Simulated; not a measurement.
With PBE+D3(BJ) in a plane-wave PAW code, C in the graphite structure (P6_3/mmc) relaxes to a = 2.465 Å, c = 6.754 Å. C on 2b has 3 nearest neighbours from 1.42 Å (trigonal planar); C on 2c has 3 nearest neighbours from 1.42 Å (trigonal planar).

Electronic character: no gap, with almost no states at the Fermi level (zero-gap or semimetallic).

An equation-of-state fit gives a bulk modulus of 31.4 GPa.

Measured, for comparison: c (Å) 6.670 [0 K or low temperature; as given in Kristian Berland, Øyvind Borck, Per Hyldgaard, Computer Physics Communications (2010), arXiv:1007.3305] against 6.754; B₀ (GPa) 33.8 [room temperature; as given in Wengen Ouyang, Ido Azuri, Davide Mandelli et al., Journal of Chemical Theory and Computation (2019), arXiv:1912.06187] against 31.4. The calculation is for a static lattice.

Symmetry was held in the PBE+D3(BJ) relaxation.

Potentials: the earlier of the program's two PAW sets.
